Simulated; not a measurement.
**Question.** V (bcc (W type), space group No. 229) is relaxed with plane-wave PAW LDA. What lattice parameters of the conventional cell result?

**Answer.** a = 2.926 Å.

Measured, for comparison: a (Å) 3.021 [static lattice; 0 K; as given in Daniel Mejia-Rodriguez, S. B. Trickey, Physical review. B. (2018), arXiv:1807.09216] against 2.926. The calculation is for a static lattice.

Space group Im-3m (bcc (W type)). Symmetry was held in the LDA relaxation. The workflow began spin-polarised and lost its moments.

Potentials: the later of the program's two PAW sets.
